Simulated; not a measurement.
# C₃H₄N₂: a spread of methods and bases

How do the results and run time of C₃H₄N₂ respond when the settings are drawn wide?

Method: the settings change from run to run; program: unnamed code, Gaussian basis.

**1. The relaxed structure**

An earlier PBE0-D4 in a triple-zeta def2 set relaxation fixed the geometry.

SMILES `C=NC1C=N1`, 9 atoms, charge 0, spin multiplicity 1.

Atoms are counted from 1 here; the program's logs count them from 0.

Bond lengths: C1–N2 1.261 Å, C1–H6 1.095 Å, C1–H7 1.088 Å, N2–C3 1.415 Å, C3–C4 1.438 Å, C3–N5 1.531 Å, C3–H8 1.085 Å, C4–N5 1.248 Å, C4–H9 1.084 Å. Angles: N2–C1–H6 123.4°, N2–C1–H7 118.7°, H6–C1–H7 117.8°, C1–N2–C3 119.3°, N2–C3–C4 122.5°, N2–C3–N5 121.2°, N2–C3–H8 112.9°, C4–C3–N5 49.6°, C4–C3–H8 120.1°, N5–C3–H8 116.1°, C3–C4–N5 69.0°, C3–C4–H9 151.0°, N5–C4–H9 139.9°, C3–N5–C4 61.3°.

**2. RPA/def2-TZVPP**

Contents of in.yaml:

```yaml
crystal:
  periodic: [false, false, false]
  atoms:
    - {symbol: C, position_ang: [0.500951, 1.128448, -0.966160]}
    - {symbol: N, position_ang: [-0.396426, 1.042424, -0.084419]}
    - {symbol: C, position_ang: [-0.778536, -0.233994, 0.391769]}
    - {symbol: C, position_ang: [0.149337, -1.131906, 1.024742]}
    - {symbol: N, position_ang: [-0.116150, -1.509086, -0.135366]}
    - {symbol: H, position_ang: [1.009874, 0.258675, -1.395741]}
    - {symbol: H, position_ang: [0.785169, 2.114323, -1.329402]}
    - {symbol: H, position_ang: [-1.838653, -0.303045, 0.611803]}
    - {symbol: H, position_ang: [0.772934, -1.412239, 1.865774]}
basis:
  gaussian: {orbitals: def2-TZVPP}
hamiltonian: {xc: {name: HF}}
correlation: {method: rpa}
```

Run with:

```sh
> dft run in.yaml --threads 2 --pin off --events-out ev --progress --plain --max-ram 4352MiB
```

Output:

```text
Functional definition: HF
  name "HF"
  cite "Fock, Z. Phys. 61, 126 (1930) doi:10.1007/BF01340294"
  parent pbe
  exchange = exact_x
  correlation = 0
1280 factors; integrals over basis functions are off by at most 9.9e-4 eV
mean field evaluation 1: about -6113.7854 eV, gradient 3.4e1 eV
mean field evaluation 2: about -6114.1141 eV, gradient 3.4e1 eV
mean field evaluation 4: about -6117.1537 eV, gradient 5.0e0 eV
mean field evaluation 8: about -6117.2356 eV, gradient 4.0e-1 eV
mean field -6117.23663766 eV, -224.8043000219 hartree, gradient 8.5e-6 eV, S^2 0.000000; 0 other end points of the search recorded, 0 dependent functions left out
5 core orbitals not correlated: weight in the atoms' cores, before any rotation towards them, 1.000 or more for the frozen orbitals, at most 0.000 for the correlated occupied ones
reference -6117.23663766 eV, -224.8043000219 hartree; 13, 13 occupied and 193, 193 virtual orbitals, 1280 factors
Total energy: -6144.35687735 eV, -225.8009504480 hartree
```

It took 4.7 s on 2 threads of Arm Neoverse V1, shared host.

**3. PBE0/pcseg-2**

Set apart from the defaults: coordinates scaled by 0.92, D3(BJ) dispersion, high accuracy.

Contents of in.yaml:

```yaml
crystal:
  periodic: [false, false, false]
  atoms:
    - {symbol: C, position_ang: [0.460875, 1.038172, -0.888867]}
    - {symbol: N, position_ang: [-0.364712, 0.959030, -0.077666]}
    - {symbol: C, position_ang: [-0.716254, -0.215275, 0.360428]}
    - {symbol: C, position_ang: [0.137390, -1.041353, 0.942763]}
    - {symbol: N, position_ang: [-0.106858, -1.388359, -0.124536]}
    - {symbol: H, position_ang: [0.929084, 0.237981, -1.284082]}
    - {symbol: H, position_ang: [0.722355, 1.945177, -1.223050]}
    - {symbol: H, position_ang: [-1.691560, -0.278801, 0.562859]}
    - {symbol: H, position_ang: [0.711100, -1.299260, 1.716512]}
basis:
  gaussian: {orbitals: pcseg-2}
hamiltonian: {xc: {name: PBE0}, dispersion: d3bj}
accuracy: high
output: {forces: true}
```

Same command.

Output, shortened:

```text
Functional definition: PBE0
  name "PBE0"
  cite "Adamo & Barone, J. Chem. Phys. 110, 6158 (1999) doi:10.1063/1.478522"
  cite "Perdew, Burke & Ernzerhof, Phys. Rev. Lett. 77, 3865 (1996) doi:10.1103/PhysRevLett.77.3865"
  parent pbe
[...]
3725 factors; integrals over basis functions are off by at most 3.0e-9 eV
[...]
mean field -6145.59802121 eV, -225.8465616435 hartree, gradient 2.7e-8 eV, S^2 0.000000; 0 other end points of the search recorded, 0 dependent functions left out
[...]
reference -6145.59802437 eV, -225.8465617597 hartree; 18, 18 occupied and 188, 188 virtual orbitals, 3725 factors
Total energy: -6145.75091481 eV, -225.8521803797 hartree
Atom 0 at     0.460875     1.038172    -0.888867 Å, force     4.598486     1.246896    -4.578965 eV/Å
Atom 1 at    -0.364712     0.959030    -0.077666 Å, force    -5.461040     4.029703     4.981806 eV/Å
Atom 2 at    -0.716254    -0.215275     0.360428 Å, force    -3.236462     0.968052     0.237084 eV/Å
Atom 3 at     0.137390    -1.041353     0.942763 Å, force     3.443356     0.121488     8.429571 eV/Å
Atom 4 at    -0.106858    -1.388359    -0.124536 Å, force    -0.716225    -5.616998    -9.946643 eV/Å
Atom 5 at     0.929084     0.237981    -1.284082 Å, force     1.853861    -2.945575    -1.585754 eV/Å
Atom 6 at     0.722355     1.945177    -1.223050 Å, force     1.233682     3.487839    -1.517337 eV/Å
Atom 7 at    -1.691560    -0.278801     0.562859 Å, force    -3.963951    -0.322164     0.890922 eV/Å
Atom 8 at     0.711100    -1.299260     1.716512 Å, force     2.248292    -0.969242     3.089315 eV/Å
Dipole moment:     0.211151    -0.049530     0.246568 e Å
```

Run time: 25 s. Hardware: 2 threads of Arm Neoverse V1, shared host; peak memory 1.2 GiB.

Largest force 11.445 eV/Å, dipole 1.58 D.

**4. wB97X/def2-SVPD**

Set apart from the defaults: atoms shaken by 0.03 Å, a point charge of 2.00 e beside it.

Contents of in.yaml:

```yaml
crystal:
  periodic: [false, false, false]
  atoms:
    - {symbol: C, position_ang: [0.475982, 1.135019, -0.934685]}
    - {symbol: N, position_ang: [-0.394926, 1.080507, -0.101881]}
    - {symbol: C, position_ang: [-0.783368, -0.275995, 0.391977]}
    - {symbol: C, position_ang: [0.145227, -1.146396, 0.994452]}
    - {symbol: N, position_ang: [-0.111537, -1.503085, -0.158619]}
    - {symbol: H, position_ang: [1.026883, 0.225124, -1.432354]}
    - {symbol: H, position_ang: [0.786898, 2.174816, -1.322619]}
    - {symbol: H, position_ang: [-1.829793, -0.303274, 0.661552]}
    - {symbol: H, position_ang: [0.789679, -1.386119, 1.931750]}
basis:
  gaussian: {orbitals: def2-SVPD, point_charges: [{charge: 2.00, position_ang: [5.972, 0.875, -0.457]}]}
hamiltonian: {xc: {name: wB97X}}
```

The command is unchanged.

Output, shortened:

```text
Functional definition: wB97X
  name "wB97X"
  cite "Chai & Head-Gordon, J. Chem. Phys. 128, 084106 (2008) doi:10.1063/1.2834918"
  cite "Becke, J. Chem. Phys. 107, 8554 (1997) doi:10.1063/1.475007"
[...]
  # The coefficients of nought are those of the uniform gas.
[...]
      + exact_x_lr(omega)
[...]
      + integral(e_c_pw_opposite_spin*poly(b97_u_opposite, 1, cos1, cos2, cos3, cos4))
1113 factors; their error is unknown
423 factors; integrals over basis functions are off by at most 6.0e-6 eV
[...]
mean field -6146.65433810 eV, -225.8853805731 hartree, gradient 2.1e-5 eV, S^2 0.000000; 0 other end points of the search recorded, 0 dependent functions left out
reference -6146.65430639 eV, -225.8853794080 hartree; 18, 18 occupied and 114, 114 virtual orbitals, 1113 factors
Total energy: -6146.65430639 eV, -225.8853794080 hartree
```

Wall time 5.5 s (2 threads of Arm Neoverse V1, shared host).

**5. PBE/6-31G**

Options: D3(BJ) dispersion, high accuracy.

Contents of in.yaml:

```yaml
crystal:
  periodic: [false, false, false]
  atoms:
    - {symbol: C, position_ang: [0.500951, 1.128448, -0.966160]}
    - {symbol: N, position_ang: [-0.396426, 1.042424, -0.084419]}
    - {symbol: C, position_ang: [-0.778536, -0.233994, 0.391769]}
    - {symbol: C, position_ang: [0.149337, -1.131906, 1.024742]}
    - {symbol: N, position_ang: [-0.116150, -1.509086, -0.135366]}
    - {symbol: H, position_ang: [1.009874, 0.258675, -1.395741]}
    - {symbol: H, position_ang: [0.785169, 2.114323, -1.329402]}
    - {symbol: H, position_ang: [-1.838653, -0.303045, 0.611803]}
    - {symbol: H, position_ang: [0.772934, -1.412239, 1.865774]}
basis:
  gaussian: {orbitals: 6-31G}
hamiltonian: {xc: {name: PBE}, dispersion: d3bj}
accuracy: high
output: {forces: true}
```

The command is unchanged.

Output, shortened:

```text
Functional definition: PBE
  name "PBE"
  cite "Perdew, Burke & Ernzerhof, Phys. Rev. Lett. 77, 3865 (1996) doi:10.1103/PhysRevLett.77.3865"
  parent pbe
[...]
1441 factors; integrals over basis functions are off by at most 2.9e-9 eV
[...]
mean field -6143.10957082 eV, -225.7551127785 hartree, gradient 3.6e-8 eV, S^2 0.000000; 0 other end points of the search recorded, 0 dependent functions left out
[...]
reference -6143.10957291 eV, -225.7551128551 hartree; 18, 18 occupied and 35, 35 virtual orbitals, 1441 factors
Total energy: -6143.28491960 eV, -225.7615567273 hartree
Atom 0 at     0.500951     1.128448    -0.966160 Å, force     1.343151     0.453117    -1.298608 eV/Å
Atom 1 at    -0.396426     1.042424    -0.084419 Å, force    -1.345687     0.340987     1.205545 eV/Å
Atom 2 at    -0.778536    -0.233994     0.391769 Å, force    -1.433604     1.267962     0.534495 eV/Å
Atom 3 at     0.149337    -1.131906     1.024742 Å, force     1.214835     0.233336     2.972005 eV/Å
Atom 4 at    -0.116150    -1.509086    -0.135366 Å, force     0.074638    -2.289725    -3.252461 eV/Å
Atom 5 at     1.009874     0.258675    -1.395741 Å, force     0.217377    -0.215939    -0.215986 eV/Å
Atom 6 at     0.785169     2.114323    -1.329402 Å, force     0.131663     0.201800    -0.152291 eV/Å
Atom 7 at    -1.838653    -0.303045     0.611803 Å, force    -0.240475     0.014573     0.063175 eV/Å
Atom 8 at     0.772934    -1.412239     1.865774 Å, force     0.038102    -0.006111     0.144125 eV/Å
Dipole moment:     0.238424    -0.068699     0.258622 e Å
```

Wall time 2.8 s (2 threads of Arm Neoverse V1, shared host).

Largest force 3.978 eV/Å, dipole 1.72 D.

**6. SPW92/6-31++G****

This run has charge +1, multiplicity 2, finite nuclei.

in.yaml: that of step 5 with these lines changed.

```diff
@@ -13,5 +13,5 @@
 basis:
-  gaussian: {orbitals: 6-31G}
-hamiltonian: {xc: {name: PBE}, dispersion: d3bj}
-accuracy: high
-output: {forces: true}
+  gaussian: {orbitals: "6-31++G**", nuclear_model: gaussian}
+total_charge: 1
+magnetization: {spin_polarized: true, initial_magnetization: 1}
+hamiltonian: {xc: {name: SPW92}}
```

The command is unchanged.

Output:

```text
Functional definition: SPW92
  name "SPW92"
  cite "Dirac, Proc. Camb. Phil. Soc. 26, 376 (1930) doi:10.1017/S0305004100016108"
  cite "Slater, Phys. Rev. 81, 385 (1951) doi:10.1103/PhysRev.81.385"
  cite "Perdew & Wang, Phys. Rev. B 45, 13244 (1992) doi:10.1103/PhysRevB.45.13244"
  exchange = slater_x
  correlation = pw_c
1214 factors; their error is unknown
mean field evaluation 1: about -6076.4374 eV, gradient 5.3e1 eV
mean field evaluation 2: about -6057.6881 eV, gradient 8.1e1 eV
mean field evaluation 4: about -6089.1399 eV, gradient 1.6e1 eV
mean field evaluation 8: about -6090.5795 eV, gradient 7.1e-1 eV
mean field evaluation 16: about -6090.5033 eV, gradient 1.7e-3 eV
mean field evaluation 32: about -6089.7608 eV, gradient 1.8e-5 eV
mean field -6090.50332068 eV, -223.8218687436 hartree, gradient 2.2e-5 eV, S^2 0.752500; 2 other end points of the search recorded, 0 dependent functions left out
reference -6090.50339456 eV, -223.8218714585 hartree; 18, 17 occupied and 101, 102 virtual orbitals, 1214 factors
Total energy: -6090.50339456 eV, -223.8218714585 hartree
```

Run time: 4.2 s. Hardware: 2 threads of Arm Neoverse V1, shared host.

⟨S²⟩ 0.753.

**7. r2SCANh/STO-3G**

This run has D4 dispersion.

in.yaml: that of step 6 with these lines changed.

```diff
@@ -13,5 +13,4 @@
 basis:
-  gaussian: {orbitals: "6-31++G**", nuclear_model: gaussian}
-total_charge: 1
-magnetization: {spin_polarized: true, initial_magnetization: 1}
-hamiltonian: {xc: {name: SPW92}}
+  gaussian: {orbitals: STO-3G}
+hamiltonian: {xc: {name: r2SCANh}, dispersion: d4}
+output: {forces: true}
```

The command is unchanged.

Output, shortened:

```text
Functional definition: r2SCANh
  name "r2SCANh"
  cite "Bursch, Neugebauer, Ehlert & Grimme, J. Chem. Phys. 156, 134105 (2022) doi:10.1063/5.0086040"
  cite "Furness, Kaplan, Ning, Perdew & Sun, J. Phys. Chem. Lett. 11, 8208 (2020) doi:10.1021/acs.jpclett.0c02405"
  cite "Furness, Kaplan, Ning, Perdew & Sun, J. Phys. Chem. Lett. 11, 9248 (2020) doi:10.1021/acs.jpclett.0c03077"
  parent r2scan
[...]
406 factors; integrals over basis functions are off by at most 2.8e-5 eV
[...]
mean field -6071.10624567 eV, -223.1090393849 hartree, gradient 2.4e-5 eV, S^2 0.000000; 0 other end points of the search recorded, 0 dependent functions left out
[...]
reference -6071.10625041 eV, -223.1090395589 hartree; 18, 18 occupied and 11, 11 virtual orbitals, 406 factors
Total energy: -6071.14920067 eV, -223.1106179521 hartree
Atom 0 at     0.500951     1.128448    -0.966160 Å, force     1.918169    -0.184597    -1.777962 eV/Å
Atom 1 at    -0.396426     1.042424    -0.084419 Å, force    -2.014588     2.513955     1.605360 eV/Å
Atom 2 at    -0.778536    -0.233994     0.391769 Å, force    -1.584144     0.187848     0.554811 eV/Å
Atom 3 at     0.149337    -1.131906     1.024742 Å, force     1.920202     0.607224     5.002394 eV/Å
Atom 4 at    -0.116150    -1.509086    -0.135366 Å, force    -0.301647    -3.214407    -5.511268 eV/Å
Atom 5 at     1.009874     0.258675    -1.395741 Å, force     0.344721    -0.310256    -0.332555 eV/Å
Atom 6 at     0.785169     2.114323    -1.329402 Å, force     0.220750     0.429253    -0.229005 eV/Å
Atom 7 at    -1.838653    -0.303045     0.611803 Å, force    -0.691674     0.005117     0.224514 eV/Å
Atom 8 at     0.772934    -1.412239     1.865774 Å, force     0.188212    -0.034139     0.463711 eV/Å
Dipole moment:     0.204846    -0.085661     0.214358 e Å
```

Run time: 1.4 s. Hardware: 2 threads of Arm Neoverse V1, shared host.

Largest force 6.387 eV/Å, dipole 1.48 D.

**8. B3LYP/pcseg-2**

Set apart from the defaults: the search for lower states set to full.

in.yaml: that of step 7 with these lines changed.

```diff
@@ -13,4 +13,5 @@
 basis:
-  gaussian: {orbitals: STO-3G}
-hamiltonian: {xc: {name: r2SCANh}, dispersion: d4}
+  gaussian: {orbitals: pcseg-2}
+hamiltonian: {xc: {name: B3LYP}}
+scf: {lower_state_search: full}
 output: {forces: true}
```

Same command.

Output, shortened:

```text
Functional definition: B3LYP
  name "B3LYP"
  cite "Stephens, Devlin, Chabalowski & Frisch, J. Phys. Chem. 98, 11623 (1994) doi:10.1021/j100096a001"
  cite "Becke, Phys. Rev. A 38, 3098 (1988) doi:10.1103/PhysRevA.38.3098"
  cite "Lee, Yang & Parr, Phys. Rev. B 37, 785 (1988) doi:10.1103/PhysRevB.37.785"
  cite "Vosko, Wilk & Nusair, Can. J. Phys. 58, 1200 (1980) doi:10.1139/p80-159"
[...]
992 factors; their error is unknown
[...]
mean field -6155.40860201 eV, -226.2070938380 hartree, gradient 1.2e-5 eV, S^2 0.000000; 0 other end points of the search recorded, 0 dependent functions left out
[...]
reference -6155.40887421 eV, -226.2071038413 hartree; 18, 18 occupied and 188, 188 virtual orbitals, 992 factors
Total energy: -6155.40887421 eV, -226.2071038413 hartree
Atom 0 at     0.500951     1.128448    -0.966160 Å, force     0.196752     0.143162    -0.209187 eV/Å
Atom 1 at    -0.396426     1.042424    -0.084419 Å, force    -0.042990     0.133399     0.009182 eV/Å
Atom 2 at    -0.778536    -0.233994     0.391769 Å, force    -0.404502     0.134207     0.204304 eV/Å
Atom 3 at     0.149337    -1.131906     1.024742 Å, force     0.126442    -0.132130     0.145936 eV/Å
Atom 4 at    -0.116150    -1.509086    -0.135366 Å, force     0.127668    -0.316582    -0.101612 eV/Å
Atom 5 at     1.009874     0.258675    -1.395741 Å, force    -0.030391     0.093979     0.018953 eV/Å
Atom 6 at     0.785169     2.114323    -1.329402 Å, force    -0.006692    -0.084430     0.010743 eV/Å
Atom 7 at    -1.838653    -0.303045     0.611803 Å, force     0.077925     0.011125    -0.019415 eV/Å
Atom 8 at     0.772934    -1.412239     1.865774 Å, force    -0.044213     0.017268    -0.058904 eV/Å
Dipole moment:     0.239879    -0.036081     0.238587 e Å
```

It took 4.7 s on 2 threads of Arm Neoverse V1, shared host.

Largest force 0.473 eV/Å, dipole 1.63 D.

**9. SPW92/cc-pVDZ**

Options: coordinates scaled by 0.92, relativity set to none.

Contents of in.yaml:

```yaml
crystal:
  periodic: [false, false, false]
  atoms:
    - {symbol: C, position_ang: [0.460875, 1.038172, -0.888867]}
    - {symbol: N, position_ang: [-0.364712, 0.959030, -0.077666]}
    - {symbol: C, position_ang: [-0.716254, -0.215275, 0.360428]}
    - {symbol: C, position_ang: [0.137390, -1.041353, 0.942763]}
    - {symbol: N, position_ang: [-0.106858, -1.388359, -0.124536]}
    - {symbol: H, position_ang: [0.929084, 0.237981, -1.284082]}
    - {symbol: H, position_ang: [0.722355, 1.945177, -1.223050]}
    - {symbol: H, position_ang: [-1.691560, -0.278801, 0.562859]}
    - {symbol: H, position_ang: [0.711100, -1.299260, 1.716512]}
basis:
  gaussian: {orbitals: cc-pVDZ}
hamiltonian: {xc: {name: SPW92}, pseudopotentials: {relativity: none}}
```

The command is unchanged.

Output:

```text
Functional definition: SPW92
  name "SPW92"
  cite "Dirac, Proc. Camb. Phil. Soc. 26, 376 (1930) doi:10.1017/S0305004100016108"
  cite "Slater, Phys. Rev. 81, 385 (1951) doi:10.1103/PhysRev.81.385"
  cite "Perdew & Wang, Phys. Rev. B 45, 13244 (1992) doi:10.1103/PhysRevB.45.13244"
  exchange = slater_x
  correlation = pw_c
1168 factors; their error is unknown
mean field evaluation 1: about -6087.2754 eV, gradient 6.1e1 eV
mean field evaluation 2: about -6079.9460 eV, gradient 8.5e1 eV
mean field evaluation 4: about -6096.6142 eV, gradient 5.0e0 eV
mean field evaluation 8: about -6096.6649 eV, gradient 2.7e-1 eV
mean field evaluation 16: about -6096.6182 eV, gradient 1.3e-4 eV
mean field -6096.61819708 eV, -224.0465863063 hartree, gradient 3.1e-5 eV, S^2 0.000000; 0 other end points of the search recorded, 0 dependent functions left out
reference -6096.61822090 eV, -224.0465871817 hartree; 18, 18 occupied and 72, 72 virtual orbitals, 1168 factors
Total energy: -6096.61822090 eV, -224.0465871817 hartree
```

Run time: 0.65 s. Hardware: 2 threads of Arm Neoverse V1, shared host.

**10. PBE0-DH/6-31G***

Contents of in.yaml:

```yaml
crystal:
  periodic: [false, false, false]
  atoms:
    - {symbol: C, position_ang: [0.500951, 1.128448, -0.966160]}
    - {symbol: N, position_ang: [-0.396426, 1.042424, -0.084419]}
    - {symbol: C, position_ang: [-0.778536, -0.233994, 0.391769]}
    - {symbol: C, position_ang: [0.149337, -1.131906, 1.024742]}
    - {symbol: N, position_ang: [-0.116150, -1.509086, -0.135366]}
    - {symbol: H, position_ang: [1.009874, 0.258675, -1.395741]}
    - {symbol: H, position_ang: [0.785169, 2.114323, -1.329402]}
    - {symbol: H, position_ang: [-1.838653, -0.303045, 0.611803]}
    - {symbol: H, position_ang: [0.772934, -1.412239, 1.865774]}
basis:
  gaussian: {orbitals: "6-31G*"}
hamiltonian: {xc: {name: PBE0-DH}}
output: {forces: true}
```

Same command.

Output, shortened:

```text
Functional definition: PBE0-DH
  name "PBE0-DH"
  cite "Brémond & Adamo, J. Chem. Phys. 135, 024106 (2011) doi:10.1063/1.3604569"
  cite "Perdew, Burke & Ernzerhof, Phys. Rev. Lett. 77, 3865 (1996) doi:10.1103/PhysRevLett.77.3865"
[...]
835 factors; integrals over basis functions are off by at most 7.7e-4 eV
[...]
mean field -6142.08663356 eV, -225.7175205274 hartree, gradient 2.7e-6 eV, S^2 0.000000; 0 other end points of the search recorded, 0 dependent functions left out
5 core orbitals not correlated: weight in the atoms' cores, before any rotation towards them, 1.000 or more for the frozen orbitals, at most 0.000 for the correlated occupied ones
reference -6142.08664383 eV, -225.7175209051 hartree; 13, 13 occupied and 65, 65 virtual orbitals, 835 factors
second order -23.95161253 eV of doubles, -0.00000000 eV of singles
[...]
Total energy: -6145.08059540 eV, -225.8275465957 hartree
Atom 0 at     0.500951     1.128448    -0.966160 Å, force     0.183250    -0.069216    -0.181990 eV/Å
Atom 1 at    -0.396426     1.042424    -0.084419 Å, force    -0.198276     0.115936     0.173361 eV/Å
Atom 2 at    -0.778536    -0.233994     0.391769 Å, force     0.069939    -0.155403     0.026396 eV/Å
Atom 3 at     0.149337    -1.131906     1.024742 Å, force     0.084987     0.175632     0.423968 eV/Å
Atom 4 at    -0.116150    -1.509086    -0.135366 Å, force    -0.116255    -0.079469    -0.384522 eV/Å
Atom 5 at     1.009874     0.258675    -1.395741 Å, force    -0.022272     0.085246     0.005285 eV/Å
Atom 6 at     0.785169     2.114323    -1.329402 Å, force    -0.010985    -0.089318     0.023026 eV/Å
Atom 7 at    -1.838653    -0.303045     0.611803 Å, force     0.056573     0.008206    -0.029774 eV/Å
Atom 8 at     0.772934    -1.412239     1.865774 Å, force    -0.046960     0.008386    -0.055750 eV/Å
Dipole moment:     0.248698    -0.032000     0.243258 e Å
```

Run time: 4.3 s. Hardware: 2 threads of Arm Neoverse V1, shared host.

Largest force 0.467 eV/Å, dipole 1.68 D.

**11. The runs in one table**

```
          level  charge  multiplicity              geometry  functions  energy (eV)    time
 RPA/def2-TZVPP       0             1               relaxed        211    -6144.357   4.7 s
   PBE0/pcseg-2       0             1                scaled        206    -6145.751    25 s
wB97X/def2-SVPD       0             1  shaken, point charge        132    -6146.654   5.5 s
      PBE/6-31G       0             1               relaxed         53    -6143.285   2.8 s
SPW92/6-31++G**       1             2               relaxed        119    -6090.503   4.2 s
 r2SCANh/STO-3G       0             1               relaxed         29    -6071.149   1.4 s
  B3LYP/pcseg-2       0             1               relaxed        206    -6155.409   4.7 s
  SPW92/cc-pVDZ       0             1                scaled         90    -6096.618  0.65 s
 PBE0-DH/6-31G*       0             1               relaxed         83    -6145.081   4.3 s
```

**12. What came out**

| quantity | value |
| --- | --- |
| runs | 9 |
| quickest | SPW92/cc-pVDZ, 0.65 s |
| slowest | PBE0/pcseg-2, 25 s |
| spread of total energies, same state and geometry | 84.3 eV |
| dipole, same state and geometry | 1.48 to 1.72 D |

What this shows: Run time spans a factor of 38, from SPW92/cc-pVDZ to PBE0/pcseg-2. The jobs differ in tasks and options as well as level. Total energies at one charge and spin differ by 84 eV between levels, so only differences within one level mean anything. At the PBE0-D4/def2-TZVP geometry and in the same state, runs without warnings or point charges leave forces up to 6.39 eV/Å (r2SCANh/STO-3G), against 11.4 eV/Å where the atoms were moved. At that geometry and state the dipole changes by 16 % between the lowest and highest value.
